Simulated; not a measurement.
# LiS+ (triplet): from Hartree-Fock to the top rungs at distance S1–Li2 = 1.947 Å, cc-pVDZ

Aim: climb from Hartree-Fock through coupled cluster and multireference methods for LiS+ (triplet) at one geometry and basis, and see what each rung misses.

Method: cc-pVDZ, core rule «outside noble gas», up to 6 orbitals frozen; program: unnamed code, Gaussian basis.

To be run: UHF; CCSD(T) on ROHF; CCSD(T) on UHF; BCCD(T) on ROHF; CISD as a restricted active space (open shells left free, so some higher excitations enter); CCSDT(Q) on ROHF; CCSDT(Q) on UHF; CASSCF and MRCISD+Q, 4 electrons in 4 orbitals; CASSCF and NEVPT2, 4 electrons in 4 orbitals; Full CI.

63 further runs of the same task are left out: 43 for a known fault of the program, 18 that didn't finish, 2 set aside as unsound or not needed. Runs told in other sessions of the task aren't counted.

**1. The geometry**

The geometry derives from a PBE0/def2-TZVP stationary point (not a proven minimum). One bond is set to the value named and the two fragments are kept rigid.

2 atoms, charge 1, spin multiplicity 3.

Atoms are counted from 1 here; the program's logs count them from 0.

Bond lengths: S1–Li2 1.947 Å.

In the tables R marks a restricted open-shell determinant and U an unrestricted one; 'pair' is the active space of 4 electrons in 4 orbitals; energies count from the table's Hartree-Fock row.

**2. UHF**

The input, in.yaml:

```yaml
crystal:
  periodic: [false, false, false]
  atoms:
    - {symbol: S, position_ang: [0.000000, 0.000000, 0.000000]}
    - {symbol: Li, position_ang: [0.000000, 0.000000, 1.947000]}
basis:
  gaussian: {orbitals: cc-pVDZ}
total_charge: 1
magnetization: {spin_polarized: true, initial_magnetization: 2}
hamiltonian: {xc: hf}
output: {orbitals: {seedname: orbitals}}
```

Run with:

```sh
dft run in.yaml --threads 1 --pin off --events-out ev --progress --plain --max-ram 2393MiB
```

The program printed:

```text
Functional definition: HF
  name "HF"
  cite "Fock, Z. Phys. 61, 126 (1930) doi:10.1007/BF01340294"
  parent pbe
  exchange = exact_x
  correlation = 0
322 factors; integrals over basis functions are off by at most 3.6e-4 eV
mean field evaluation 1: about -11012.6154 eV, gradient 8.6e0 eV
mean field evaluation 2: about -11012.6410 eV, gradient 8.6e0 eV
mean field evaluation 4: about -11013.1156 eV, gradient 5.7e-1 eV
mean field evaluation 8: about -11013.1198 eV, gradient 1.5e-3 eV
mean field evaluation 16: about -11012.9093 eV, gradient 6.5e-1 eV
mean field evaluation 32: about -11012.4572 eV, gradient 1.3e-1 eV
mean field -11013.11984997 eV, -404.7246895256 hartree, gradient 2.7e-5 eV, S^2 2.008160; 3 other end points of the search recorded, 0 dependent functions left out
reference -11013.11984997 eV, -404.7246895256 hartree; 10, 8 occupied and 22, 24 virtual orbitals, 322 factors
Total energy: -11013.11984997 eV, -404.7246895256 hartree
```

Wall time 0.24 s (1 thread of Arm Neoverse V1, shared host).

From the report: ⟨S²⟩ of the determinant 2.008 (pure triplet: 2.00).

**3. CCSD(T) on ROHF**

The input, in.yaml:

```yaml
crystal:
  periodic: [false, false, false]
  atoms:
    - {symbol: S, position_ang: [0.000000, 0.000000, 0.000000]}
    - {symbol: Li, position_ang: [0.000000, 0.000000, 1.947000]}
basis:
  gaussian: {orbitals: cc-pVDZ}
total_charge: 1
magnetization: {spin_polarized: false, initial_magnetization: 2}
correlation: {method: ccsd_t, electrons: outside_noble_gas}
output: {forces: true}
```

Launched as before.

The program printed, shortened:

```text
Functional definition: HF
  name "HF"
  cite "Fock, Z. Phys. 61, 126 (1930) doi:10.1007/BF01340294"
  parent pbe
[...]
322 factors; integrals over basis functions are off by at most 3.6e-4 eV
[...]
mean field -11013.00137194 eV, -404.7203355385 hartree, gradient 9.3e-6 eV, S^2 2.000000; 7 other end points of the search recorded, 0 dependent functions left out
[...]
determinant -11013.00137194 eV, -404.7203355385 hartree, with singles and doubles -11015.94727057 eV, -404.8285953161 hartree
determinant -11012.34757773 eV, -404.6963090444 hartree, with singles and doubles -11015.32635719 eV, -404.8057771703 hartree
6 core orbitals not correlated: weight in the atoms' cores, before any rotation towards them, 1.000 or more for the frozen orbitals, at most 0.000 for the correlated occupied ones
reference -11013.00137194 eV, -404.7203355385 hartree; 4, 2 occupied and 22, 24 virtual orbitals, 322 factors
second order -2.37823268 eV of doubles, -0.07895450 eV of singles
cycle   1  -2.94812871 eV  change   -4.2e-2 eV  update   8.9e-3
[...]
cycle  11  -2.95171421 eV  change   -3.2e-8 eV  update   1.5e-7
perturbative correction -0.04137824 eV, -0.0015206222 hartree
[...]
Total energy: -11015.99446439 eV, -404.8303296573 hartree
Atom 0 at     0.000000     0.000000     0.000000 Å, force     0.000000     0.000000    -4.649218 eV/Å
Atom 1 at     0.000000     0.000000     1.947000 Å, force     0.000000    -0.000000     4.649218 eV/Å
Dipole moment:    -0.000000    -0.000000     1.320888 e Å
```

Run time: 1.1 s. Hardware: 1 thread of Arm Neoverse V1, shared host.

From the report: correlation -2.9931 eV; T1 0.014; largest double amplitude 0.04.

**4. CCSD(T) on UHF**

in.yaml, as its differences from that of step 3:

```diff
@@ -8,3 +8,3 @@
 total_charge: 1
-magnetization: {spin_polarized: false, initial_magnetization: 2}
+magnetization: {spin_polarized: true, initial_magnetization: 2}
 correlation: {method: ccsd_t, electrons: outside_noble_gas}
```

Same command.

The program printed, shortened:

```text
Functional definition: HF
  name "HF"
  cite "Fock, Z. Phys. 61, 126 (1930) doi:10.1007/BF01340294"
  parent pbe
[...]
322 factors; integrals over basis functions are off by at most 3.6e-4 eV
[...]
mean field -11013.11984997 eV, -404.7246895256 hartree, gradient 1.9e-6 eV, S^2 2.008160; 7 other end points of the search recorded, 0 dependent functions left out
determinant -11013.11984997 eV, -404.7246895256 hartree, with singles and doubles -11015.94993620 eV, -404.8286932761 hartree
determinant -11012.45801305 eV, -404.7003674673 hartree, with singles and doubles -11015.32961531 eV, -404.8058969042 hartree
6 core orbitals not correlated: weight in the atoms' cores, before any rotation towards them, 1.000 or more for the frozen orbitals, at most 0.000 for the correlated occupied ones
reference -11013.11984997 eV, -404.7246895256 hartree; 4, 2 occupied and 22, 24 virtual orbitals, 322 factors
second order -2.31510007 eV of doubles, -0.00000000 eV of singles
cycle   1  -2.83253625 eV  change   -4.0e-2 eV  update   9.5e-3
[...]
cycle  11  -2.83649060 eV  change    3.2e-9 eV  update   1.5e-7
perturbative correction -0.03900847 eV, -0.0014335348 hartree
[...]
Total energy: -11015.99534903 eV, -404.8303621672 hartree
Atom 0 at     0.000000     0.000000     0.000000 Å, force     0.000000    -0.000000    -4.649261 eV/Å
Atom 1 at     0.000000     0.000000     1.947000 Å, force    -0.000000     0.000000     4.649261 eV/Å
Dipole moment:     0.000000     0.000000     1.320935 e Å
```

Run time: 0.99 s. Hardware: 1 thread of Arm Neoverse V1, shared host.

From the report: ⟨S²⟩ of the determinant 2.008 (pure triplet: 2.00); correlation -2.8755 eV; T1 0.008; largest double amplitude 0.04.

**5. BCCD(T) on ROHF**

The input, in.yaml:

```yaml
crystal:
  periodic: [false, false, false]
  atoms:
    - {symbol: S, position_ang: [0.000000, 0.000000, 0.000000]}
    - {symbol: Li, position_ang: [0.000000, 0.000000, 1.947000]}
basis:
  gaussian: {orbitals: cc-pVDZ}
total_charge: 1
magnetization: {spin_polarized: false, initial_magnetization: 2}
correlation: {method: bccd_t, electrons: outside_noble_gas}
```

The command is unchanged.

The program printed, shortened:

```text
Functional definition: HF
  name "HF"
  cite "Fock, Z. Phys. 61, 126 (1930) doi:10.1007/BF01340294"
  parent pbe
[...]
322 factors; integrals over basis functions are off by at most 3.6e-4 eV
[...]
mean field -11013.00137194 eV, -404.7203355385 hartree, gradient 9.3e-6 eV, S^2 2.000000; 7 other end points of the search recorded, 0 dependent functions left out
[...]
determinant -11013.00137194 eV, -404.7203355385 hartree, with singles and doubles -11015.94727057 eV, -404.8285953161 hartree
determinant -11012.34757773 eV, -404.6963090444 hartree, with singles and doubles -11015.32635719 eV, -404.8057771703 hartree
6 core orbitals not correlated: weight in the atoms' cores, before any rotation towards them, 1.000 or more for the frozen orbitals, at most 0.000 for the correlated occupied ones
reference -11013.00137194 eV, -404.7203355385 hartree; 4, 2 occupied and 22, 24 virtual orbitals, 322 factors
second order -2.37823268 eV of doubles, -0.07895450 eV of singles
cycle   1  -2.95071875 eV  change   -4.4e-2 eV  update   9.0e-3
[...]
cycle   8  -2.95343566 eV  change    9.9e-7 eV  update   6.1e-6
perturbative correction -0.03996690 eV, -0.0014687565 hartree
Total energy: -11015.99477451 eV, -404.8303410537 hartree
```

It took 0.78 s on 1 thread of Arm Neoverse V1, shared host.

From the report: correlation -2.9934 eV; largest double amplitude 0.04.

**6. CISD as a restricted active space (open shells left free, so some higher excitations enter)**

in.yaml, as its differences from that of step 5:

```diff
@@ -9,2 +9,2 @@
 magnetization: {spin_polarized: false, initial_magnetization: 2}
-correlation: {method: bccd_t, electrons: outside_noble_gas}
+correlation: {active_space: {ras: {orbitals: [2, 2, 22], electrons: 6, max_holes: 2, max_particles: 2}, fixed_orbitals: true}}
```

The command is unchanged.

The program printed:

```text
Functional definition: HF
  name "HF"
  cite "Fock, Z. Phys. 61, 126 (1930) doi:10.1007/BF01340294"
  parent pbe
  exchange = exact_x
  correlation = 0
322 factors; integrals over basis functions are off by at most 3.6e-4 eV
mean field evaluation 1: about -11012.6951 eV, gradient 9.4e0 eV
mean field evaluation 2: about -11012.7183 eV, gradient 9.4e0 eV
mean field evaluation 4: about -11013.0011 eV, gradient 4.1e-1 eV
mean field evaluation 8: about -11013.0014 eV, gradient 5.4e-4 eV
mean field evaluation 16: about -11012.3476 eV, gradient 1.5e-6 eV
mean field evaluation 32: about -11012.3475 eV, gradient 8.5e-2 eV
mean field -11013.00137194 eV, -404.7203355385 hartree, gradient 9.3e-6 eV, S^2 2.000000; 7 other end points of the search recorded, 0 dependent functions left out
reference -11013.00137194 eV, -404.7203355385 hartree; 10, 8 occupied and 22, 24 virtual orbitals, 322 factors
state -11015.88496273 eV, -404.8263055455 hartree
Total energy: -11015.88496273 eV, -404.8263055455 hartree
```

Run time: 0.78 s. Hardware: 1 thread of Arm Neoverse V1, shared host.

From the report: 5,020 determinants.

**7. CCSDT(Q) on ROHF**

in.yaml, as its differences from that of step 6:

```diff
@@ -9,2 +9,2 @@
 magnetization: {spin_polarized: false, initial_magnetization: 2}
-correlation: {active_space: {ras: {orbitals: [2, 2, 22], electrons: 6, max_holes: 2, max_particles: 2}, fixed_orbitals: true}}
+correlation: {method: ccsdt_q, electrons: outside_noble_gas}
```

Launched as before.

The program printed, shortened:

```text
Functional definition: HF
  name "HF"
  cite "Fock, Z. Phys. 61, 126 (1930) doi:10.1007/BF01340294"
  parent pbe
[...]
577 factors; integrals over basis functions are off by at most 2.5e-7 eV
[...]
mean field -11013.00140449 eV, -404.7203367345 hartree, gradient 9.3e-6 eV, S^2 2.000000; 7 other end points of the search recorded, 0 dependent functions left out
[...]
determinant -11013.00140449 eV, -404.7203367345 hartree, with singles and doubles -11015.94730873 eV, -404.8285967186 hartree
determinant -11012.34760953 eV, -404.6963102128 hartree, with singles and doubles -11015.32639516 eV, -404.8057785656 hartree
6 core orbitals not correlated: weight in the atoms' cores, before any rotation towards them, 1.000 or more for the frozen orbitals, at most 0.000 for the correlated occupied ones
reference -11013.00140449 eV, -404.7203367345 hartree; 4, 2 occupied and 22, 24 virtual orbitals, 577 factors
second order -2.37823586 eV of doubles, -0.07895489 eV of singles
cycle   1  -2.84874412 eV  change   -3.9e-1 eV  update   4.1e-2
[...]
cycle  13  -3.00232817 eV  change    3.9e-7 eV  update   6.7e-7
perturbative correction -0.00328804 eV, -0.0001208333 hartree
Total energy: -11016.00702070 eV, -404.8307910931 hartree
```

Wall time 3 s (1 thread of Arm Neoverse V1, shared host).

From the report: correlation -3.0056 eV; T1 0.014; largest double amplitude 0.04.

**8. CCSDT(Q) on UHF**

in.yaml, as its differences from that of step 7:

```diff
@@ -8,3 +8,3 @@
 total_charge: 1
-magnetization: {spin_polarized: false, initial_magnetization: 2}
+magnetization: {spin_polarized: true, initial_magnetization: 2}
 correlation: {method: ccsdt_q, electrons: outside_noble_gas}
```

Launched as before.

The program printed, shortened:

```text
Functional definition: HF
  name "HF"
  cite "Fock, Z. Phys. 61, 126 (1930) doi:10.1007/BF01340294"
  parent pbe
[...]
577 factors; integrals over basis functions are off by at most 2.5e-7 eV
[...]
mean field -11013.11988322 eV, -404.7246907476 hartree, gradient 1.9e-6 eV, S^2 2.008160; 7 other end points of the search recorded, 0 dependent functions left out
determinant -11013.11988322 eV, -404.7246907476 hartree, with singles and doubles -11015.94997438 eV, -404.8286946794 hartree
determinant -11012.45804560 eV, -404.7003686638 hartree, with singles and doubles -11015.32965265 eV, -404.8058982763 hartree
6 core orbitals not correlated: weight in the atoms' cores, before any rotation towards them, 1.000 or more for the frozen orbitals, at most 0.000 for the correlated occupied ones
reference -11013.11988322 eV, -404.7246907476 hartree; 4, 2 occupied and 22, 24 virtual orbitals, 577 factors
second order -2.31510302 eV of doubles, -0.00000000 eV of singles
cycle   1  -2.71398914 eV  change   -4.0e-1 eV  update   4.3e-2
[...]
cycle  13  -2.88429379 eV  change    1.5e-8 eV  update   7.4e-7
perturbative correction -0.00313274 eV, -0.0001151260 hartree
Total energy: -11016.00730975 eV, -404.8308017154 hartree
```

Wall time 2.8 s (1 thread of Arm Neoverse V1, shared host).

From the report: ⟨S²⟩ of the determinant 2.008 (pure triplet: 2.00); correlation -2.8874 eV; T1 0.008; largest double amplitude 0.04.

**9. CASSCF and MRCISD+Q, 4 electrons in 4 orbitals**

The input, in.yaml:

```yaml
crystal:
  periodic: [false, false, false]
  atoms:
    - {symbol: S, position_ang: [0.000000, 0.000000, 0.000000]}
    - {symbol: Li, position_ang: [0.000000, 0.000000, 1.947000]}
basis:
  gaussian: {orbitals: cc-pVDZ}
total_charge: 1
magnetization: {spin_polarized: false, initial_magnetization: 2}
correlation: {method: fic_mrcisd_q, electrons: outside_noble_gas, active_space: {window: {electrons: 4, orbitals: 4}}}
```

The command is unchanged.

The program printed, shortened:

```text
Functional definition: HF
  name "HF"
  cite "Fock, Z. Phys. 61, 126 (1930) doi:10.1007/BF01340294"
  parent pbe
[...]
322 factors; integrals over basis functions are off by at most 3.6e-4 eV
[...]
mean field -11013.00137194 eV, -404.7203355385 hartree, gradient 9.3e-6 eV, S^2 2.000000; 7 other end points of the search recorded, 0 dependent functions left out
reference -11013.00137194 eV, -404.7203355385 hartree; 10, 8 occupied and 22, 24 virtual orbitals, 322 factors
state -11013.24962574 eV, -404.7294586971 hartree
contracted CI cycle   1: correlation 0.00000000 eV, 0.0000000000 hartree, residual 1.20e1 eV
contracted CI cycle   2: correlation -2.53219027 eV, -0.0930562759 hartree, residual 2.17e0 eV
contracted CI cycle   3: correlation -2.62523118 eV, -0.0964754662 hartree, residual 4.90e-1 eV
contracted CI cycle   4: correlation -2.63005944 eV, -0.0966529016 hartree, residual 1.16e-1 eV
contracted CI cycle   5: correlation -2.63035061 eV, -0.0966636019 hartree, residual 3.33e-2 eV
contracted CI cycle   6: correlation -2.63037400 eV, -0.0966644615 hartree, residual 9.74e-3 eV
contracted CI cycle   7: correlation -2.63037640 eV, -0.0966645496 hartree, residual 3.56e-3 eV
contracted CI cycle   8: correlation -2.63037671 eV, -0.0966645611 hartree, residual 1.34e-3 eV
contracted CI cycle   9: correlation -2.63037675 eV, -0.0966645625 hartree, residual 4.31e-4 eV
state -11013.24962574 eV, -404.7294586971 hartree; corrected -11016.01636921 eV, -404.8311346445 hartree
Total energy: -11016.01636921 eV, -404.8311346445 hartree
```

It took 0.84 s on 1 thread of Arm Neoverse V1, shared host.

From the report: 10 determinants; active occupations 1.99, 1.00, 1.00, 0.01.

**10. CASSCF and NEVPT2, 4 electrons in 4 orbitals**

in.yaml, as its differences from that of step 9:

```diff
@@ -9,2 +9,2 @@
 magnetization: {spin_polarized: false, initial_magnetization: 2}
-correlation: {method: fic_mrcisd_q, electrons: outside_noble_gas, active_space: {window: {electrons: 4, orbitals: 4}}}
+correlation: {method: sc_nevpt2, electrons: outside_noble_gas, active_space: {window: {electrons: 4, orbitals: 4}}}
```

The command is unchanged.

The program printed:

```text
Functional definition: HF
  name "HF"
  cite "Fock, Z. Phys. 61, 126 (1930) doi:10.1007/BF01340294"
  parent pbe
  exchange = exact_x
  correlation = 0
322 factors; integrals over basis functions are off by at most 3.6e-4 eV
mean field evaluation 1: about -11012.6951 eV, gradient 9.4e0 eV
mean field evaluation 2: about -11012.7183 eV, gradient 9.4e0 eV
mean field evaluation 4: about -11013.0011 eV, gradient 4.1e-1 eV
mean field evaluation 8: about -11013.0014 eV, gradient 5.4e-4 eV
mean field evaluation 16: about -11012.3476 eV, gradient 1.5e-6 eV
mean field evaluation 32: about -11012.3475 eV, gradient 8.5e-2 eV
mean field -11013.00137194 eV, -404.7203355385 hartree, gradient 9.3e-6 eV, S^2 2.000000; 7 other end points of the search recorded, 0 dependent functions left out
reference -11013.00137194 eV, -404.7203355385 hartree; 10, 8 occupied and 22, 24 virtual orbitals, 322 factors
state -11013.24962574 eV, -404.7294586971 hartree
state -11013.24962574 eV, -404.7294586971 hartree; corrected -11015.46813824 eV, -404.8109875278 hartree
Total energy: -11015.46813824 eV, -404.8109875278 hartree
```

It took 0.6 s on 1 thread of Arm Neoverse V1, shared host.

From the report: 10 determinants; active occupations 1.99, 1.00, 1.00, 0.01.

**11. Full CI**

in.yaml, as its differences from that of step 10:

```diff
@@ -9,2 +9,2 @@
 magnetization: {spin_polarized: false, initial_magnetization: 2}
-correlation: {method: sc_nevpt2, electrons: outside_noble_gas, active_space: {window: {electrons: 4, orbitals: 4}}}
+correlation: {method: fci, electrons: outside_noble_gas}
```

The command is unchanged.

The program printed, shortened:

```text
Functional definition: HF
  name "HF"
  cite "Fock, Z. Phys. 61, 126 (1930) doi:10.1007/BF01340294"
  parent pbe
[...]
577 factors; integrals over basis functions are off by at most 2.5e-7 eV
[...]
mean field -11013.00140449 eV, -404.7203367345 hartree, gradient 9.3e-6 eV, S^2 2.000000; 7 other end points of the search recorded, 0 dependent functions left out
[...]
determinant -11013.00140449 eV, -404.7203367345 hartree, with singles and doubles -11015.94694382 eV, -404.8285833084 hartree
determinant -11012.34760953 eV, -404.6963102128 hartree, with singles and doubles -11015.32612069 eV, -404.8057684790 hartree
6 core orbitals not correlated: weight in the atoms' cores, before any rotation towards them, 1.000 or more for the frozen orbitals, at most 0.000 for the correlated occupied ones
reference -11013.00140449 eV, -404.7203367345 hartree; 4, 2 occupied and 22, 24 virtual orbitals, 577 factors
state -11016.00735715 eV, -404.8308034572 hartree
Total energy: -11016.00735715 eV, -404.8308034572 hartree
```

Run time: 14 s. Hardware: 1 thread of Arm Neoverse V1, shared host; peak memory 0.25 GiB.

From the report: 1,689,344 determinants, symmetry A2.

**12. How many determinants matter**

Natural occupations of the FCI state about the gap (report; correlated orbitals 1 to 10): 1.963, 1.954, 0.993, 0.993, 0.016, 0.016, 0.015, 0.011, 0.011, 0.011. The count of effectively unpaired electrons, Σ n²(2 − n)², is 2.02; a single determinant of this spin has 2.

**13. The ladder**

The yardstick is full CI for this spin, exact in this basis with these frozen cores. Rows without a time are mean-field rows or come out of runs for another level: lower rungs of the coupled-cluster runs, CASSCF and MRCISD of the multireference runs, or the Hartree-Fock search. The times of RCCSD(T), UCCSD(T) include forces.

Differences are taken before rounding.

| method | energy from the lowest ROHF (meV) | from FCI (meV) | time |
| --- | --- | --- | --- |
| ROHF | 0.0 | +3006.0 |  |
| UHF | -118.5 | +2887.5 |  |
| RMP2 | -2457.2 | +548.8 |  |
| UMP2 | -2433.6 | +572.4 |  |
| CISD | -2883.6 | +122.4 | 0.78 s |
| RCCSD | -2951.7 | +54.3 |  |
| UCCSD | -2955.0 | +51.0 |  |
| RCCSD(T) | -2993.1 | +12.9 | 1.1 s |
| UCCSD(T) | -2994.0 | +12.0 | 0.99 s |
| BCCD(T) | -2993.4 | +12.6 | 0.78 s |
| RCCSDT | -3002.4 | +3.6 |  |
| UCCSDT | -3002.8 | +3.2 |  |
| RCCSDT(Q) | -3005.6 | +0.3 | 3 s |
| UCCSDT(Q) | -3005.9 | 0.0 | 2.8 s |
| CASSCF pair | -248.3 | +2757.7 |  |
| NEVPT2 pair | -2466.8 | +539.2 | 0.6 s |
| MRCISD pair | -2878.6 | +127.4 |  |
| MRCISD+Q pair | -3015.0 | -9.0 | 0.84 s |
| FCI | -3006.0 | 0 | 14 s |

Among the levels timed on like hardware and quicker than the yardstick, those that no quicker one beats, quickest first: NEVPT2 pair (0.6 s, +539.2 meV); BCCD(T) (0.78 s, +12.6 meV); MRCISD+Q pair (0.84 s, -9.0 meV); UCCSDT(Q) (2.8 s, 0.0 meV). Runs this short are mostly start-up, so their order is noise.

**14. What came out**

| quantity | value |
| --- | --- |
| FCI from the ROHF energy | -3.0060 eV |
| RMP2 from FCI | +548.8 meV |
| UMP2 from FCI | +572.4 meV |
| RCCSD from FCI | +54.3 meV |
| RCCSD(T) from FCI | +12.9 meV |
| UCCSD(T) from FCI | +12.0 meV |
| RCCSDT(Q) from FCI | +0.3 meV |
| UCCSDT(Q) from FCI | 0.0 meV |
| NEVPT2 pair from FCI | +539.2 meV |
| MRCISD+Q pair from FCI | -9.0 meV |
| levels within 1 kcal/mol (43 meV) | RCCSD(T), UCCSD(T), BCCD(T), RCCSDT, UCCSDT, RCCSDT(Q), UCCSDT(Q), MRCISD+Q pair |
| T1 diagnostic | 0.014 |
| effectively unpaired electrons | 2.02 |

In words: RCCSD(T) misses by +12.9 meV, 0.4 % of the correlation energy. MRCISD+Q pair falls below full CI: the +Q correction isn't variational, and the cores differ from full CI's. One determinant dominates. Of the multireference levels listed MRCISD+Q pair comes nearest in total energy (-9.0 meV), which doesn't show that its space is the better one. These misses are within one basis, not against nature; the frozen cores of restricted and unrestricted runs differ, which can shift their rows.

Levels on UHF freeze UHF's core orbitals, full CI those of ROHF, so the U rows can settle a little off it for that reason alone.

With open shells the CI space here admits some higher excitations, so it is larger than plain CISD.
